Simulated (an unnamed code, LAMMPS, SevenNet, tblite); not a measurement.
**How well does each level of theory give the elastic constant C44 of wurtzite ZnO?**

Reference value: 44.8 GPa (measured, temperature not stated, not corrected to a static lattice; as tabulated in Oses et al. (2018), arXiv:1811.08464).

Q: What do ionic model lewis1985a, ionic model pedone2006, ReaxFF ZnOH, GFN1-xTB, SevenNet-l3i5, LDA, PBE, PBEsol, r²SCAN give, and how far is each from the reference?

A: 
```csv
level (code),value (GPa),cell (Å³/atom),difference (%)
"ionic model lewis1985a (rigid ions, LAMMPS)",75.1,11.73,+68
"ionic model pedone2006 (rigid ions, LAMMPS)",43.1,11.63,-3.8
ReaxFF ZnOH (LAMMPS),32.9,12.35,-27
GFN1-xTB (tblite),12.5,15.51,-72
SevenNet-l3i5,36.4,12.42,-18.8
LDA (unnamed code),37.8,11.33,-15.6
PBE (unnamed code),37.1,12.32,-17.2
PBEsol (unnamed code),36.1,11.78,-19.4
r²SCAN (unnamed code),38.0,11.81,-15.2
```

Leaving aside ionic model lewis1985a (such potentials are often fitted to it), ionic model pedone2006 (such potentials are often fitted to it), ReaxFF ZnOH (such potentials are often fitted to it): Once the reference is moved by up to 10.0 % (a margin picked here for doubts on the reference and the settings, and for temperature and zero-point motion) and values within 1.7 % count as equal, the nearest can be r²SCAN (-15.2 %) or LDA (-15.6 %). Among them GFN1-xTB (-72 %) misses by most. All 6 levels lie below the reference.

The measured value isn't corrected to a static lattice, so vibrations enter the comparison. A static lattice is as a rule stiffer than a warm one, by over a tenth in soft solids.  GFN1-xTB: the relaxed volume lies over a fifth from the starting cell. GFN1-xTB: the method was fitted mainly to molecules. GFN1-xTB: the run uses a supercell at the zone centre in place of a k mesh. Each level is taken at its own relaxed cell. Cutoffs differ between the levels. The unnamed code's density-functional and Hartree–Fock values are scalar-relativistic unless marked +SOC, with PAW data made under PBE.

Empirical potentials (ReaxFF ZnOH, ionic model lewis1985a, ionic model pedone2006) are fitted to chosen data: where that held the value shown, agreement is built in, and what lay outside the fit can be far off. Machine-learned potentials (SevenNet-l3i5) are trained on DFT data: a solid inside that data is no test of them.

Differences are worked out from the printed values.

The unnamed code is a program for electronic structure.
